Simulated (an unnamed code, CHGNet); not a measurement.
# How well does each level of theory give the formation enthalpy of wurtzite CdS?

Reference value: -0.78 eV/atom (measured, 298 K, no zero-point or thermal correction, our sources range from -0.839 to -0.774; as tabulated in Zhang et al. (2018), doi:10.1038/s41524-018-0065-z).

Problem. What do CHGNet-r²SCAN, LDA, PBE, PBEsol, PBE-D3(BJ), PBE-D4, rVV10 give, and how far is each from the reference?

Solution. 
```json
[
 {"level (code)": "CHGNet-r²SCAN", "value (eV/atom)": "-0.772", "difference (eV/atom)": "+0.008"},
 {"level (code)": "LDA (unnamed code)", "value (eV/atom)": "-0.635", "difference (eV/atom)": "+0.145"},
 {"level (code)": "PBE (unnamed code)", "value (eV/atom)": "-0.660", "difference (eV/atom)": "+0.120"},
 {"level (code)": "PBEsol (unnamed code)", "value (eV/atom)": "-0.637", "difference (eV/atom)": "+0.143"},
 {"level (code)": "PBE-D3(BJ) (unnamed code)", "value (eV/atom)": "-0.641", "difference (eV/atom)": "+0.139"},
 {"level (code)": "PBE-D4 (unnamed code)", "value (eV/atom)": "-0.656", "difference (eV/atom)": "+0.124"},
 {"level (code)": "rVV10 (unnamed code)", "value (eV/atom)": "-0.661", "difference (eV/atom)": "+0.119"}
]
```

Once the reference is moved by up to 0.059 eV/atom (a margin picked here for doubts on the reference and the settings, and for temperature and zero-point motion) and values within 0.010 eV/atom count as equal, the nearest can be CHGNet-r²SCAN (+0.008 eV/atom), rVV10 (+0.119 eV/atom) or, just at the edge of the margin, PBE (+0.120 eV/atom). By the same margin the farthest can be LDA (+0.145 eV/atom), PBEsol (+0.143 eV/atom) or PBE-D3(BJ) (+0.139 eV/atom). Within 0.3 eV/atom: CHGNet-r²SCAN, LDA, PBE, PBEsol, PBE-D3(BJ), PBE-D4, rVV10.

The measured value isn't corrected to a static lattice, so vibrations enter the comparison.  Each level is taken at its own relaxed cell, except PBE-D4, which is taken at the PBE-D3(BJ) cell. The unnamed code's density-functional and Hartree–Fock values are scalar-relativistic unless marked +SOC, with PAW data made under PBE.

Machine-learned potentials (CHGNet-r²SCAN) are trained on DFT data: a solid inside that data is no test of them.

Differences are worked out from the printed values.

The unnamed code is a quantum-chemistry and plane-wave program.
